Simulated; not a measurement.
# SrTiO3, first-principles data

SrTiO₃:
```yaml
crystal:
  lattice:
    - [3.90754, 0.00000, 0.00000]
    - [0.00000, 3.90754, 0.00000]
    - [0.00000, 0.00000, 3.90754]
  atoms:
    - { symbol: Sr, position: [0.00000, 0.00000, 0.00000] }
    - { symbol: Ti, position: [0.50000, 0.50000, 0.50000] }
    - { symbol: O, position: [0.50000, 0.00000, 0.50000] }
    - { symbol: O, position: [0.00000, 0.50000, 0.50000] }
    - { symbol: O, position: [0.50000, 0.50000, 0.00000] }
```

Space group Pm-3m (No. 221), cubic perovskite; conventional cell a = 3.908 Å, b = 3.908 Å, c = 3.908 Å, α = 90.00°, β = 90.00°, γ = 90.00°.

Method: DFT-r²SCAN with PAW potentials. Structure relaxed to zero pressure with the same functional. Other levels are named where they apply.

### Cell and energy

* **Volume per atom**: 11.93 Å³
* **Density**: 5.11 g/cm³
* **Formation energy from the elements (no fitted shifts)**: -3.42 eV/atom

### Electronic structure

Band gap: 2.27 eV (indirect)
Valence-band maximum: at R
Conduction-band minimum: at Γ
Smallest direct gap on the standard path: 2.63 eV
Electron effective mass, band 1 of 3 at the edge: 6.7 along [100], 0.91 along [110], 0.71 along [111] (mₑ)
Electron effective mass, band 2 of 3 at the edge: 0.41 along [100], 0.68 along [110], 0.56 along [111] (mₑ)
Electron effective mass, band 3 of 3 at the edge: 0.41 along [100], 0.41 along [110], 0.56 along [111] (mₑ)
Electron effective mass with spin–orbit coupling, band 1 of 2 at the edge: 1.1 along [100], 0.79 along [110], 0.65 along [111] (mₑ)
Electron effective mass with spin–orbit coupling, band 2 of 2 at the edge: 0.41 along [100], 0.49 along [110], 0.56 along [111] (mₑ)
HSE06 gap on the r²SCAN cell: 3.32 eV
Gap with spin–orbit coupling: 2.25 eV

### Mechanics

- Bulk modulus (Birch–Murnaghan fit) = 189 GPa
- Pressure derivative B′ = 4.4
- Elastic constants (relaxed ions, GPa) = C11 = 352, C12 = 108, C44 = 122
- Mechanical stability = stable (all eigenvalues of C positive)
- Hill bulk and shear moduli = 189 and 122 GPa
- Young's modulus = 302 GPa
- Poisson's ratio = 0.23
- Debye temperature from the elastic constants = 706 K

### Dielectric response

Electronic dielectric constant ε∞ (DFPT): 5.64
Born charges (a third of the trace): Sr +2.52, Ti +7.14, O -3.22 e

### Phonons

Highest zone-centre frequency (without LO–TO term): 535 cm⁻¹
Zone-centre stability: unstable, softest mode 88i cm⁻¹
Dynamical stability on the path: unstable, down to 93i cm⁻¹

### Charges

Bader charges: Sr +1.63, Ti +2.34, O -1.32 e

Measured values beside these (the calculation is for a static lattice, so differences also hold thermal and zero-point effects unless the basis says static lattice):

```tsv
quantity	measured	r²SCAN	basis and source
gap (eV)	3.59	2.27 (2.25 with spin–orbit coupling); HSE06 3.32	indirect; static lattice; as given in Anna Miglio, Véronique Brousseau-Couture, Emile Godbout et al., npj Computational Materials (2020), arXiv:2011.12765
a (Å)	3.890	3.908	0 K or low temperature; 0 K; cubic phase extrapolated to 0 K; as given in D. I. Bilc, R. Orlando, R. Shaltaf et al., Physical Review B (2008), arXiv:0805.0753
ε∞	5.20	5.64	temperature not stated; as given in Aleksandr Pishtshev, Physica B Condensed Matter (2010), arXiv:1006.0353
C11 (GPa)	318	352	room temperature; 273 K; as given in Carl M Frostenson, Erik Jedvik Granhed, Vivekanand Shukla et al., Electronic Structure (2021), arXiv:2109.07393
C12 (GPa)	103	108	room temperature; 273 K; as given in Carl M Frostenson, Erik Jedvik Granhed, Vivekanand Shukla et al., Electronic Structure (2021), arXiv:2109.07393
C44 (GPa)	124	122	room temperature; 273 K; as given in Carl M Frostenson, Erik Jedvik Granhed, Vivekanand Shukla et al., Electronic Structure (2021), arXiv:2109.07393
```

The r²SCAN relaxation kept the symmetry of its start. No spin polarisation was allowed. The references are the lowest solids computed at this level, not always the standard phases (solids in place of the gases). Spin–orbit coupling is left out wherever it is not named.

Potentials: the earlier of the program's two PAW sets. The files were generated under PBE; for other functionals the program regenerates the frozen cores, and for LDA and PBEsol the local potential too.
